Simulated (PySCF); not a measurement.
**C2HF3 (trifluoroethylene): PBE/pc-1**

Aim: the vertical ionisation energy of C2HF3 (trifluoroethylene) at PBE/pc-1, from 2 runs. 

The calculation is run with PySCF 2.14.0.

**1. The structure to begin with**

C2HF3 has 6 atoms, charge 0, and is taken as a singlet. SMILES: `FC=C(F)F`. The coordinates come from a PBE0-D4/def2-TZVP relaxation.

Bond lengths: F1–C2 1.332 Å, C2–C3 1.320 Å, C3–F4 1.308 Å, C3–F5 1.312 Å, C2–H6 1.080 Å. Angles: F1–C2–C3 120.8°, C2–C3–F4 125.2°, C2–C3–F5 122.9°, F4–C3–F5 111.9°, F1–C2–H6 116.4°, C3–C2–H6 122.8°.

**2. A single-point energy at PBE/pc-1**

job.py

```python
# FC=C(F)F
from pyscf import gto, dft

molecule = gto.Mole()
molecule.atom = '''
F   -0.886000  -0.775600   1.311900
C   -0.353300   0.181600   0.553600
C    0.342700  -0.121300  -0.526600
F    0.577800  -1.334100  -0.955300
F    0.885500   0.787000  -1.303100
H   -0.524600   1.198400   0.873400
'''
molecule.charge = 0
molecule.verbose = 4
molecule.basis = 'pc-1'
molecule.max_memory = 1860
molecule.build()

mf = dft.RKS(molecule)
mf.xc = 'pbe'
mf.conv_tol = 1e-10
mf.grids.level = 4
mf.kernel()
if not mf.converged:
    mf = mf.newton().run(mf.mo_coeff, mf.mo_occ)

etot = mf.e_tot
print(f'total energy: {etot:.8f} hartree')
```

Started as:

```console
OMP_NUM_THREADS=1 python job.py
```

Output:

```text
PySCF version 2.14.0

[INPUT] num. atoms = 6
[INPUT] num. electrons = 40
[INPUT] charge = 0
[INPUT] spin (= nelec alpha-beta = 2S) = 0
[INPUT] symmetry False subgroup None
[INPUT] Mole.unit = angstrom
[INPUT] Symbol           X                Y                Z      unit          X                Y                Z       unit  Magmom
[INPUT]  1 F     -0.886000000000  -0.775600000000   1.311900000000 AA   -1.674297346365  -1.465671582213   2.479131702817 Bohr   0.0
[INPUT]  2 C     -0.353300000000   0.181600000000   0.553600000000 AA   -0.667640239809   0.343174264221   1.046152382559 Bohr   0.0
[INPUT]  3 C      0.342700000000  -0.121300000000  -0.526600000000 AA    0.647609142888  -0.229223778910  -0.995129777196 Bohr   0.0
[INPUT]  4 F      0.577800000000  -1.334100000000  -0.955300000000 AA    1.091883754774  -2.521083622782  -1.805255366797 Bohr   0.0
[INPUT]  5 F      0.885500000000   0.787000000000  -1.303100000000 AA    1.673352483302   1.487214460033  -2.462502112921 Bohr   0.0
[INPUT]  6 H     -0.524600000000   1.198400000000   0.873400000000 AA   -0.991350324947   2.264647787679   1.650486797195 Bohr   0.0

nuclear repulsion = 173.973934797778
number of shells = 17
number of NR pGTOs = 127
number of NR cGTOs = 75
basis = pc-1
ecp = {}

******** <class 'pyscf.dft.rks.RKS'> ********
method = RKS
initial guess = minao
damping factor = 0
level_shift factor = 0
DIIS = <class 'pyscf.scf.diis.CDIIS'>
diis_start_cycle = 1
diis_space = 8
diis_damp = 0
SCF conv_tol = 1e-10
SCF conv_tol_grad = None
SCF max_cycles = 50
direct_scf = True
direct_scf_tol = 1e-13
XC library pyscf.dft.libxc version 7.0.0
    S. Lehtola, C. Steigemann, M. J.T. Oliveira, and M. A.L. Marques.,  SoftwareX 7, 1–5 (2018)
XC functionals = pbe
    J. P. Perdew, K. Burke, and M. Ernzerhof.,  Phys. Rev. Lett. 77, 3865 (1996)
    J. P. Perdew, K. Burke, and M. Ernzerhof.,  Phys. Rev. Lett. 78, 1396 (1997)
    J. P. Perdew, K. Burke, and M. Ernzerhof.,  Phys. Rev. Lett. 77, 3865 (1996)
    J. P. Perdew, K. Burke, and M. Ernzerhof.,  Phys. Rev. Lett. 78, 1396 (1997)
radial grids:
    Treutler-Ahlrichs [JCP 102, 346 (1995); DOI:10.1063/1.469408] (M4) radial grids

becke partition: Becke, JCP 88, 2547 (1988); DOI:10.1063/1.454033
pruning grids: <function nwchem_prune>
grids dens level: 4
symmetrized grids: False
atomic radii adjust function: <function treutler_atomic_radii_adjust>
small_rho_cutoff = 0
Set gradient conv threshold to 1e-05
Initial guess from minao.
tot grids = 159432
init E= -376.572009502367
  HOMO = -0.248826844511095  LUMO = -0.0166559849954862  gap/eV = 6.31769
cycle= 1 E= -375.791223317363  delta_E= 0.781  |g|= 0.575  |ddm|= 2.56
  HOMO = -0.215906755693849  LUMO = -0.0284408785520465  gap/eV = 5.10121
cycle= 2 E= -375.602601478214  delta_E= 0.189  |g|= 1.16  |ddm|= 1.33
  HOMO = -0.219196549013552  LUMO = -0.00602355161897705  gap/eV = 5.80073
cycle= 3 E= -375.843161668341  delta_E= -0.241  |g|= 0.161  |ddm|= 1.04
  HOMO = -0.223788853303104  LUMO = -0.0132640176750556  gap/eV = 5.72867
cycle= 4 E= -375.847516267713  delta_E= -0.00435  |g|= 0.0868  |ddm|= 0.241
  HOMO = -0.226665909981393  LUMO = -0.015532547612108  gap/eV = 5.74523
cycle= 5 E= -375.849028350651  delta_E= -0.00151  |g|= 0.0191  |ddm|= 0.09
  HOMO = -0.225148678643867  LUMO = -0.0140792754801735  gap/eV = 5.74349
cycle= 6 E= -375.84909435521  delta_E= -6.6e-05  |g|= 0.00921  |ddm|= 0.021
  HOMO = -0.225001969884834  LUMO = -0.013950739705745  gap/eV = 5.74300
cycle= 7 E= -375.849112557702  delta_E= -1.82e-05  |g|= 0.00154  |ddm|= 0.00777
  HOMO = -0.2252049042106  LUMO = -0.0141502091529264  gap/eV = 5.74309
cycle= 8 E= -375.849113001742  delta_E= -4.44e-07  |g|= 0.000316  |ddm|= 0.00141
  HOMO = -0.225200644951014  LUMO = -0.014140950362461  gap/eV = 5.74323
cycle= 9 E= -375.84911301479  delta_E= -1.3e-08  |g|= 0.000173  |ddm|= 0.000296
  HOMO = -0.225192731167914  LUMO = -0.0141314681568807  gap/eV = 5.74327
cycle= 10 E= -375.84911301971  delta_E= -4.92e-09  |g|= 1.35e-05  |ddm|= 0.000117
  HOMO = -0.225193892538544  LUMO = -0.0141327113471883  gap/eV = 5.74327
cycle= 11 E= -375.849113019743  delta_E= -3.33e-11  |g|= 3.51e-06  |ddm|= 1.36e-05
  HOMO = -0.225193708971917  LUMO = -0.0141328262453597  gap/eV = 5.74326
Extra cycle  E= -375.849113019737  delta_E= 6.48e-12  |g|= 6.9e-06  |ddm|= 9.47e-06
converged SCF energy = -375.849113019737
total energy: -375.84911302 hartree
```

Run time: 9 s. Hardware: 1 thread of Arm Neoverse V2, shared host; peak memory 0.37 GiB.

**3. The doublet cation, same level**

calc.py

```python
from pyscf import gto, dft

mol = gto.Mole()
mol.atom = [
    ('F', (-0.886000, -0.775600, 1.311900)),
    ('C', (-0.353300, 0.181600, 0.553600)),
    ('C', (0.342700, -0.121300, -0.526600)),
    ('F', (0.577800, -1.334100, -0.955300)),
    ('F', (0.885500, 0.787000, -1.303100)),
    ('H', (-0.524600, 1.198400, 0.873400)),
]
mol.basis = 'pc-1'
mol.verbose = 4
mol.spin = 1
mol.max_memory = 1860
mol.charge = 1
mol.build()

myscf = dft.UKS(mol)
myscf.xc = 'pbe'
myscf.conv_tol = 1e-10
myscf.grids.level = 4
myscf.kernel()
if not myscf.converged:
    myscf = myscf.newton().run(myscf.mo_coeff, myscf.mo_occ)

e_tot = myscf.e_tot
print('E(%s) = %.9f' % ('PBE', e_tot))
```

Started as:

```console
OMP_NUM_THREADS=1 python calc.py
```

Output:

```text
PySCF version 2.14.0

[INPUT] num. atoms = 6
[INPUT] num. electrons = 39
[INPUT] charge = 1
[INPUT] spin (= nelec alpha-beta = 2S) = 1
[INPUT] symmetry False subgroup None
[INPUT] Mole.unit = angstrom
[INPUT] Symbol           X                Y                Z      unit          X                Y                Z       unit  Magmom
[INPUT]  1 F     -0.886000000000  -0.775600000000   1.311900000000 AA   -1.674297346365  -1.465671582213   2.479131702817 Bohr   0.0
[INPUT]  2 C     -0.353300000000   0.181600000000   0.553600000000 AA   -0.667640239809   0.343174264221   1.046152382559 Bohr   0.0
[INPUT]  3 C      0.342700000000  -0.121300000000  -0.526600000000 AA    0.647609142888  -0.229223778910  -0.995129777196 Bohr   0.0
[INPUT]  4 F      0.577800000000  -1.334100000000  -0.955300000000 AA    1.091883754774  -2.521083622782  -1.805255366797 Bohr   0.0
[INPUT]  5 F      0.885500000000   0.787000000000  -1.303100000000 AA    1.673352483302   1.487214460033  -2.462502112921 Bohr   0.0
[INPUT]  6 H     -0.524600000000   1.198400000000   0.873400000000 AA   -0.991350324947   2.264647787679   1.650486797195 Bohr   0.0

nuclear repulsion = 173.973934797778
number of shells = 17
number of NR pGTOs = 127
number of NR cGTOs = 75
basis = pc-1
ecp = {}

******** <class 'pyscf.dft.uks.UKS'> ********
method = UKS
initial guess = minao
damping factor = 0
level_shift factor = 0
DIIS = <class 'pyscf.scf.diis.CDIIS'>
diis_start_cycle = 1
diis_space = 8
diis_damp = 0
SCF conv_tol = 1e-10
SCF conv_tol_grad = None
SCF max_cycles = 50
direct_scf = True
direct_scf_tol = 1e-13
number electrons alpha = 20  beta = 19
XC library pyscf.dft.libxc version 7.0.0
    S. Lehtola, C. Steigemann, M. J.T. Oliveira, and M. A.L. Marques.,  SoftwareX 7, 1–5 (2018)
XC functionals = pbe
    J. P. Perdew, K. Burke, and M. Ernzerhof.,  Phys. Rev. Lett. 77, 3865 (1996)
    J. P. Perdew, K. Burke, and M. Ernzerhof.,  Phys. Rev. Lett. 78, 1396 (1997)
    J. P. Perdew, K. Burke, and M. Ernzerhof.,  Phys. Rev. Lett. 77, 3865 (1996)
    J. P. Perdew, K. Burke, and M. Ernzerhof.,  Phys. Rev. Lett. 78, 1396 (1997)
radial grids:
    Treutler-Ahlrichs [JCP 102, 346 (1995); DOI:10.1063/1.469408] (M4) radial grids

becke partition: Becke, JCP 88, 2547 (1988); DOI:10.1063/1.454033
pruning grids: <function nwchem_prune>
grids dens level: 4
symmetrized grids: False
atomic radii adjust function: <function treutler_atomic_radii_adjust>
small_rho_cutoff = 0
Set gradient conv threshold to 1e-05
tot grids = 159432
init E= -376.572009502367
[... the frontier-level lines of each cycle are left out ...]

cycle= 1 E= -375.37822214384  delta_E= 1.19  |g|= 0.488  |ddm|= 1.79
cycle= 2 E= -374.878595155357  delta_E=  0.5  |g|= 1.29  |ddm|= 1.13
cycle= 3 E= -375.469803867183  delta_E= -0.591  |g|= 0.166  |ddm|= 0.822
cycle= 4 E= -375.475956497365  delta_E= -0.00615  |g|= 0.101  |ddm|= 0.166
cycle= 5 E= -375.47922732415  delta_E= -0.00327  |g|= 0.0254  |ddm|= 0.0757
cycle= 6 E= -375.47940731877  delta_E= -0.00018  |g|= 0.0102  |ddm|= 0.0238
cycle= 7 E= -375.479446262337  delta_E= -3.89e-05  |g|= 0.00314  |ddm|= 0.00886
cycle= 8 E= -375.47944938427  delta_E= -3.12e-06  |g|= 0.00122  |ddm|= 0.00301
cycle= 9 E= -375.479450048261  delta_E= -6.64e-07  |g|= 0.000178  |ddm|= 0.00121
cycle= 10 E= -375.47945006546  delta_E= -1.72e-08  |g|= 3.24e-05  |ddm|= 0.000198
cycle= 11 E= -375.479450066014  delta_E= -5.55e-10  |g|= 1.18e-05  |ddm|= 4.42e-05
cycle= 12 E= -375.47945006608  delta_E= -6.55e-11  |g|= 1.33e-06  |ddm|= 1.2e-05
Extra cycle  E= -375.479450066077  delta_E= 2.73e-12  |g|= 2.5e-06  |ddm|= 2.65e-06
converged SCF energy = -375.479450066077  <S^2> = 0.7512383  2S+1 = 2.0012379
E(PBE) = -375.479450066
```

Wall time 16 s (1 thread of Arm Neoverse V2, shared host); peak memory 0.38 GiB.

**4. Outcome**

Level: PBE/pc-1.

| quantity | value |
| --- | --- |
| singlet C2HF3: total energy | -375.84911 Eh |
| singlet C2HF3: dipole moment | 1.11 D |
| singlet C2HF3: HOMO energy | -6.13 eV |
| singlet C2HF3: LUMO energy | -0.38 eV |
| singlet C2HF3: HOMO–LUMO gap | 5.74 eV |
| doublet cation: total energy | -375.47945 Eh |
| doublet cation: HOMO energy (highest over α and β) | -15.07 eV |
| doublet cation: LUMO energy (lowest over α and β) | -13.97 eV |
| doublet cation: ⟨S²⟩ | 0.751 |
| vertical ionisation energy (to the doublet cation) | 10.059 eV |

In words: The vertical ionisation energy comes to 10.06 eV (232 kcal/mol). −ε(HOMO) before ionisation, 6.13 eV, is 3.93 eV below this ionisation energy. Mulliken charges (singlet C2HF3) run from -0.24 on F1 to +0.43 on C3. Mulliken charges (doublet cation) run from -0.07 on F1 to +0.61 on C3.
